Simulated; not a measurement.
# How well does each level of theory give the band gap of 4H SiC?

Reference value: 3.26 eV (measured, temperature not stated, not corrected to a static lattice; as tabulated in Deguchi et al. (2016), arXiv:1512.06930).

Task: What do LDA, PBE, PBE-D3(BJ), r²SCAN+rVV10, PBE0 give, and how far is each from the reference?

Result: 
```
level (code)                value (eV)  cell (Å³/atom)  difference (eV)
---------------------  ---------------  --------------  ---------------
LDA           2.15 (indirect)           10.36            -1.11
PBE           2.20 (indirect)           10.36            -1.06
PBE-D3(BJ)    2.23 (indirect)           10.28            -1.03
r²SCAN+rVV10  2.56 (indirect)           10.30            -0.70
PBE0          3.83 (indirect)           10.36            +0.57
```

Once the reference is moved by up to 0.23 eV (a margin picked here for doubts on the reference and the settings, and for temperature and zero-point motion) and values within 0.03 eV count as equal, the nearest can be PBE0 (+0.57 eV) or r²SCAN+rVV10 (-0.70 eV). Among them LDA (-1.11 eV) misses by most.

Density-functional gaps are differences of (generalised) Kohn–Sham levels of a static lattice; semilocal ones lie below quasiparticle gaps as a rule. Measured gaps hold zero-point and thermal shifts unless a correction is named.  Values are at the measured cell; PBE-D3(BJ) at the level's own equilibrium cell; r²SCAN+rVV10 at the level's own relaxed cell. Cutoffs and k meshes differ between the levels. The program's density-functional and Hartree–Fock values are scalar-relativistic unless marked +SOC, with PAW data made under PBE.

Differences are worked out from the printed values.

The program is a code for electronic structure.
